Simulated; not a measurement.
**CHAl (singlet): PBE, BLYP, r2SCAN, PBE0, B3LYP, wB97M-V over vertical spin and charge gaps and displaced geometries, cc-pVDZ**

How well do these functionals follow the top wave-function level for CHAl (singlet) over vertical spin and charge gaps and displaced geometries?

Method: cc-pVDZ, all electrons in the functionals; program: unnamed code, Gaussian basis.

The runs, in order: PBE, BLYP, r2SCAN, PBE0, B3LYP, wB97M-V, at charge 0, singlet; charge 0, triplet; charge 1, doublet; displaced geometry v1; displaced geometry v2 (not every functional at every point).

26 further runs of the same task are left out: 9 for a known fault of the program, 7 that didn't finish, 10 set aside as unsound or not needed.

## Step 1: The geometry

The geometry is a PBE0/def2-TZVP stationary point (not a proven minimum).

3 atoms, charge 0, spin multiplicity 1.

Atoms are counted from 1 here; the program's logs count them from 0.

Bond lengths: Al1–C2 1.924 Å, Al1–H3 1.591 Å. Angles: C2–Al1–H3 180.0°.

No dispersion term is added; wB97M-V holds VV10 nonlocal correlation. B3LYP takes the VWN-RPA correlation.

The geometry shown and the zero of energy belong to the point charge 0, singlet. The yardstick, UCCSD(T), and other wave-function levels (R restricted, U unrestricted, valence and pair active spaces) come from earlier runs.

## Step 2: PBE, charge 0, singlet

in.yaml

```yaml
crystal:
  periodic: [false, false, false]
  atoms:
    - {symbol: Al, position_ang: [0.000000, 0.000000, 0.110806]}
    - {symbol: C, position_ang: [0.000000, 0.000000, -1.812723]}
    - {symbol: H, position_ang: [0.000000, 0.000000, 1.701917]}
basis:
  gaussian: {orbitals: cc-pVDZ}
magnetization: {spin_polarized: true, initial_magnetization: 0}
hamiltonian: {xc: {name: PBE}}
output: {orbitals: {seedname: orbitals}}
```

The run is started by

```bash
$ dft run in.yaml --threads 1 --pin off --events-out ev --progress --plain --max-ram 2393MiB
```

Output, shortened:

```text
Functional definition: PBE
  name "PBE"
  cite "Perdew, Burke & Ernzerhof, Phys. Rev. Lett. 77, 3865 (1996) doi:10.1103/PhysRevLett.77.3865"
  parent pbe
[...]
357 factors; integrals over basis functions are off by at most 1.0e-3 eV
[...]
mean field -7638.58121470 eV, -280.7126820238 hartree, gradient 1.7e-5 eV, S^2 1.004266; 12 other end points of the search recorded, 0 dependent functions left out
reference -7638.58124747 eV, -280.7126832281 hartree; 10, 10 occupied and 27, 27 virtual orbitals, 357 factors
Total energy: -7638.58124747 eV, -280.7126832281 hartree
```

Run time: 5.5 s. Hardware: 1 thread of Arm Neoverse V2, shared host.

From the report: ⟨S²⟩ of the determinant 1.004 (pure singlet: 0.00). The determinant is far from a pure spin state, so its energy mixes those of several spin states (harmless only where they are near-degenerate, as at dissociation).

## Step 3: PBE, charge 0, triplet

in.yaml, as its differences from that of step 2:

```diff
@@ -8,3 +8,3 @@
   gaussian: {orbitals: cc-pVDZ}
-magnetization: {spin_polarized: true, initial_magnetization: 0}
+magnetization: {spin_polarized: true, initial_magnetization: 2}
 hamiltonian: {xc: {name: PBE}}
```

Same command.

Output, shortened:

```text
Functional definition: PBE
  name "PBE"
  cite "Perdew, Burke & Ernzerhof, Phys. Rev. Lett. 77, 3865 (1996) doi:10.1103/PhysRevLett.77.3865"
  parent pbe
[...]
357 factors; integrals over basis functions are off by at most 1.0e-3 eV
[...]
mean field -7638.86944803 eV, -280.7232744035 hartree, gradient 9.3e-6 eV, S^2 2.004322; 4 other end points of the search recorded, 0 dependent functions left out
reference -7638.86948300 eV, -280.7232756884 hartree; 11, 9 occupied and 26, 28 virtual orbitals, 357 factors
Total energy: -7638.86948300 eV, -280.7232756884 hartree
```

It took 1.2 s on 1 thread of Arm Neoverse V2, shared host.

From the report: ⟨S²⟩ of the determinant 2.004 (pure triplet: 2.00).

From charge 0, singlet: -6.6 kcal/mol.

## Step 4: PBE, charge 1, doublet

in.yaml, as its differences from that of step 3:

```diff
@@ -8,3 +8,4 @@
   gaussian: {orbitals: cc-pVDZ}
-magnetization: {spin_polarized: true, initial_magnetization: 2}
+total_charge: 1
+magnetization: {spin_polarized: true, initial_magnetization: 1}
 hamiltonian: {xc: {name: PBE}}
```

Same command.

Output, shortened:

```text
Functional definition: PBE
  name "PBE"
  cite "Perdew, Burke & Ernzerhof, Phys. Rev. Lett. 77, 3865 (1996) doi:10.1103/PhysRevLett.77.3865"
  parent pbe
[...]
357 factors; integrals over basis functions are off by at most 1.0e-3 eV
[...]
mean field -7630.21070598 eV, -280.4050715023 hartree, gradient 1.4e-5 eV, S^2 1.507846; 18 other end points of the search recorded, 0 dependent functions left out
reference -7630.21074176 eV, -280.4050728170 hartree; 10, 9 occupied and 27, 28 virtual orbitals, 357 factors
Total energy: -7630.21074176 eV, -280.4050728170 hartree
```

Run time: 5.5 s. Hardware: 1 thread of Arm Neoverse V2, shared host.

From the report: ⟨S²⟩ of the determinant 1.508 (pure doublet: 0.75). The determinant is far from a pure spin state, so its energy mixes those of several spin states (harmless only where they are near-degenerate, as at dissociation).

From charge 0, singlet: +193.0 kcal/mol.

## Step 5: PBE, displaced geometry v1

in.yaml

```yaml
crystal:
  periodic: [false, false, false]
  atoms:
    - {symbol: Al, position_ang: [-0.015433, -0.009008, 0.132446]}
    - {symbol: C, position_ang: [-0.016266, -0.025151, -1.802236]}
    - {symbol: H, position_ang: [0.031698, 0.034159, 1.669790]}
basis:
  gaussian: {orbitals: cc-pVDZ}
magnetization: {spin_polarized: true, initial_magnetization: 0}
hamiltonian: {xc: {name: PBE}}
output: {orbitals: {seedname: orbitals}}
```

Launched as before.

Output, shortened:

```text
Functional definition: PBE
  name "PBE"
  cite "Perdew, Burke & Ernzerhof, Phys. Rev. Lett. 77, 3865 (1996) doi:10.1103/PhysRevLett.77.3865"
  parent pbe
[...]
357 factors; integrals over basis functions are off by at most 1.1e-3 eV
[...]
mean field -7638.54482883 eV, -280.7113448678 hartree, gradient 1.4e-6 eV, S^2 1.004291; 17 other end points of the search recorded, 0 dependent functions left out
reference -7638.54486182 eV, -280.7113460804 hartree; 10, 10 occupied and 27, 27 virtual orbitals, 357 factors
Total energy: -7638.54486182 eV, -280.7113460804 hartree
```

Run time: 9.5 s. Hardware: 1 thread of Arm Neoverse V2, shared host.

From the report: ⟨S²⟩ of the determinant 1.004 (pure singlet: 0.00). The determinant is far from a pure spin state, so its energy mixes those of several spin states (harmless only where they are near-degenerate, as at dissociation).

From charge 0, singlet: +0.8 kcal/mol.

## Step 6: PBE, displaced geometry v2

in.yaml

```yaml
crystal:
  periodic: [false, false, false]
  atoms:
    - {symbol: Al, position_ang: [0.084376, 0.005225, 0.105804]}
    - {symbol: C, position_ang: [-0.080498, 0.013599, -1.806132]}
    - {symbol: H, position_ang: [-0.003878, -0.018825, 1.700328]}
basis:
  gaussian: {orbitals: cc-pVDZ}
magnetization: {spin_polarized: true, initial_magnetization: 0}
hamiltonian: {xc: {name: PBE}}
output: {orbitals: {seedname: orbitals}}
```

The command is unchanged.

Output, shortened:

```text
Functional definition: PBE
  name "PBE"
  cite "Perdew, Burke & Ernzerhof, Phys. Rev. Lett. 77, 3865 (1996) doi:10.1103/PhysRevLett.77.3865"
  parent pbe
[...]
357 factors; integrals over basis functions are off by at most 9.8e-4 eV
[...]
mean field -7638.58080676 eV, -280.7126670325 hartree, gradient 1.9e-7 eV, S^2 1.004625; 18 other end points of the search recorded, 0 dependent functions left out
reference -7638.58083964 eV, -280.7126682407 hartree; 10, 10 occupied and 27, 27 virtual orbitals, 357 factors
Total energy: -7638.58083964 eV, -280.7126682407 hartree
```

It took 14 s on 1 thread of Arm Neoverse V2, shared host.

From the report: ⟨S²⟩ of the determinant 1.005 (pure singlet: 0.00). The determinant is far from a pure spin state, so its energy mixes those of several spin states (harmless only where they are near-degenerate, as at dissociation).

From charge 0, singlet: 0.0 kcal/mol.

## Step 7: BLYP, charge 0, singlet

in.yaml

```yaml
crystal:
  periodic: [false, false, false]
  atoms:
    - {symbol: Al, position_ang: [0.000000, 0.000000, 0.110806]}
    - {symbol: C, position_ang: [0.000000, 0.000000, -1.812723]}
    - {symbol: H, position_ang: [0.000000, 0.000000, 1.701917]}
basis:
  gaussian: {orbitals: cc-pVDZ}
magnetization: {spin_polarized: true, initial_magnetization: 0}
hamiltonian: {xc: {name: BLYP}}
```

The command is unchanged.

Output, shortened:

```text
Functional definition: BLYP
  name "BLYP"
  cite "Becke, Phys. Rev. A 38, 3098 (1988) doi:10.1103/PhysRevA.38.3098"
  cite "Lee, Yang & Parr, Phys. Rev. B 37, 785 (1988) doi:10.1103/PhysRevB.37.785"
[...]
357 factors; integrals over basis functions are off by at most 1.0e-3 eV
[...]
mean field -7643.62333760 eV, -280.8979766229 hartree, gradient 2.3e-5 eV, S^2 1.003256; 12 other end points of the search recorded, 0 dependent functions left out
reference -7643.62359433 eV, -280.8979860575 hartree; 10, 10 occupied and 27, 27 virtual orbitals, 357 factors
Total energy: -7643.62359433 eV, -280.8979860575 hartree
```

Wall time 4.6 s (1 thread of Arm Neoverse V2, shared host).

From the report: ⟨S²⟩ of the determinant 1.003 (pure singlet: 0.00). The determinant is far from a pure spin state, so its energy mixes those of several spin states (harmless only where they are near-degenerate, as at dissociation).

## Step 8: BLYP, displaced geometry v1

in.yaml

```yaml
crystal:
  periodic: [false, false, false]
  atoms:
    - {symbol: Al, position_ang: [-0.015433, -0.009008, 0.132446]}
    - {symbol: C, position_ang: [-0.016266, -0.025151, -1.802236]}
    - {symbol: H, position_ang: [0.031698, 0.034159, 1.669790]}
basis:
  gaussian: {orbitals: cc-pVDZ}
magnetization: {spin_polarized: true, initial_magnetization: 0}
hamiltonian: {xc: {name: BLYP}}
```

Launched as before.

Output, shortened:

```text
Functional definition: BLYP
  name "BLYP"
  cite "Becke, Phys. Rev. A 38, 3098 (1988) doi:10.1103/PhysRevA.38.3098"
  cite "Lee, Yang & Parr, Phys. Rev. B 37, 785 (1988) doi:10.1103/PhysRevB.37.785"
[...]
357 factors; integrals over basis functions are off by at most 1.1e-3 eV
[...]
mean field -7643.59145351 eV, -280.8968049042 hartree, gradient 1.0e-6 eV, S^2 1.003276; 15 other end points of the search recorded, 0 dependent functions left out
reference -7643.59171084 eV, -280.8968143607 hartree; 10, 10 occupied and 27, 27 virtual orbitals, 357 factors
Total energy: -7643.59171084 eV, -280.8968143607 hartree
```

It took 8.5 s on 1 thread of Arm Neoverse V2, shared host.

From the report: ⟨S²⟩ of the determinant 1.003 (pure singlet: 0.00). The determinant is far from a pure spin state, so its energy mixes those of several spin states (harmless only where they are near-degenerate, as at dissociation).

From charge 0, singlet: +0.7 kcal/mol.

## Step 9: r2SCAN, charge 0, singlet

in.yaml

```yaml
crystal:
  periodic: [false, false, false]
  atoms:
    - {symbol: Al, position_ang: [0.000000, 0.000000, 0.110806]}
    - {symbol: C, position_ang: [0.000000, 0.000000, -1.812723]}
    - {symbol: H, position_ang: [0.000000, 0.000000, 1.701917]}
basis:
  gaussian: {orbitals: cc-pVDZ}
magnetization: {spin_polarized: true, initial_magnetization: 0}
hamiltonian: {xc: {name: r2SCAN}}
output: {forces: true}
```

Same command.

Output:

```text
Functional definition: r2SCAN
  name "r2SCAN"
  cite "Furness, Kaplan, Ning, Perdew & Sun, J. Phys. Chem. Lett. 11, 8208 (2020) doi:10.1021/acs.jpclett.0c02405"
  cite "Furness, Kaplan, Ning, Perdew & Sun, J. Phys. Chem. Lett. 11, 9248 (2020) doi:10.1021/acs.jpclett.0c03077"
  parent r2scan
  parameter k0 = 0.174
  parameter k1 = 0.065
  parameter a1 = 4.9479
  exchange = r2scan_x(k0 = k0, k1 = k1, a1 = a1)
  correlation = r2scan_c
357 factors; integrals over basis functions are off by at most 1.0e-3 eV
mean field evaluation 1: about -7636.4520 eV, gradient 2.5e1 eV
mean field evaluation 2: about -7583.0993 eV, gradient 6.3e1 eV
mean field evaluation 4: about -7640.8180 eV, gradient 6.9e0 eV
mean field evaluation 8: about -7642.1044 eV, gradient 3.8e0 eV
mean field evaluation 16: about -7642.3816 eV, gradient 9.0e-6 eV
mean field evaluation 32: about -7642.3816 eV, gradient 1.7e-4 eV
mean field -7642.38156763 eV, -280.8523424179 hartree, gradient 3.9e-5 eV, S^2 1.008733; 6 other end points of the search recorded, 0 dependent functions left out
the calculation of the forces begins
reference -7642.38158061 eV, -280.8523428951 hartree; 10, 10 occupied and 27, 27 virtual orbitals, 357 factors
Total energy: -7642.38158061 eV, -280.8523428951 hartree
Atom 0 at     0.000000     0.000000     0.110806 Å, force     0.000000    -0.000000     0.022377 eV/Å
Atom 1 at     0.000000     0.000000    -1.812723 Å, force    -0.000000     0.000000    -0.274322 eV/Å
Atom 2 at     0.000000     0.000000     1.701917 Å, force    -0.000000     0.000000     0.251945 eV/Å
Dipole moment:     0.000000     0.000000     0.666957 e Å
```

Run time: 5.5 s. Hardware: 1 thread of Arm Neoverse V2, shared host.

From the report: ⟨S²⟩ of the determinant 1.009 (pure singlet: 0.00). The determinant is far from a pure spin state, so its energy mixes those of several spin states (harmless only where they are near-degenerate, as at dissociation).

## Step 10: r2SCAN, charge 0, triplet

in.yaml, as its differences from that of step 9:

```diff
@@ -8,4 +8,3 @@
   gaussian: {orbitals: cc-pVDZ}
-magnetization: {spin_polarized: true, initial_magnetization: 0}
+magnetization: {spin_polarized: true, initial_magnetization: 2}
 hamiltonian: {xc: {name: r2SCAN}}
-output: {forces: true}
```

The command is unchanged.

Output, shortened:

```text
Functional definition: r2SCAN
  name "r2SCAN"
  cite "Furness, Kaplan, Ning, Perdew & Sun, J. Phys. Chem. Lett. 11, 8208 (2020) doi:10.1021/acs.jpclett.0c02405"
  cite "Furness, Kaplan, Ning, Perdew & Sun, J. Phys. Chem. Lett. 11, 9248 (2020) doi:10.1021/acs.jpclett.0c03077"
  parent r2scan
[...]
357 factors; integrals over basis functions are off by at most 1.0e-3 eV
[...]
mean field -7642.59177731 eV, -280.8600674815 hartree, gradient 2.5e-5 eV, S^2 2.011749; 5 other end points of the search recorded, 0 dependent functions left out
reference -7642.59179059 eV, -280.8600679695 hartree; 11, 9 occupied and 26, 28 virtual orbitals, 357 factors
Total energy: -7642.59179059 eV, -280.8600679695 hartree
```

It took 4 s on 1 thread of Arm Neoverse V2, shared host.

From the report: ⟨S²⟩ of the determinant 2.012 (pure triplet: 2.00).

From charge 0, singlet: -4.8 kcal/mol.

## Step 11: r2SCAN, charge 1, doublet

in.yaml, as its differences from that of step 10:

```diff
@@ -8,3 +8,4 @@
   gaussian: {orbitals: cc-pVDZ}
-magnetization: {spin_polarized: true, initial_magnetization: 2}
+total_charge: 1
+magnetization: {spin_polarized: true, initial_magnetization: 1}
 hamiltonian: {xc: {name: r2SCAN}}
```

Same command.

Output, shortened:

```text
Functional definition: r2SCAN
  name "r2SCAN"
  cite "Furness, Kaplan, Ning, Perdew & Sun, J. Phys. Chem. Lett. 11, 8208 (2020) doi:10.1021/acs.jpclett.0c02405"
  cite "Furness, Kaplan, Ning, Perdew & Sun, J. Phys. Chem. Lett. 11, 9248 (2020) doi:10.1021/acs.jpclett.0c03077"
  parent r2scan
[...]
357 factors; integrals over basis functions are off by at most 1.0e-3 eV
[...]
mean field -7634.13931700 eV, -280.5494452944 hartree, gradient 2.9e-5 eV, S^2 1.589570; 13 other end points of the search recorded, 0 dependent functions left out
reference -7634.13932981 eV, -280.5494457650 hartree; 10, 9 occupied and 27, 28 virtual orbitals, 357 factors
Total energy: -7634.13932981 eV, -280.5494457650 hartree
```

Run time: 10 s. Hardware: 1 thread of Arm Neoverse V2, shared host.

From the report: ⟨S²⟩ of the determinant 1.590 (pure doublet: 0.75). The determinant is far from a pure spin state, so its energy mixes those of several spin states (harmless only where they are near-degenerate, as at dissociation).

From charge 0, singlet: +190.1 kcal/mol.

(Part 1 of 3 ends here.)
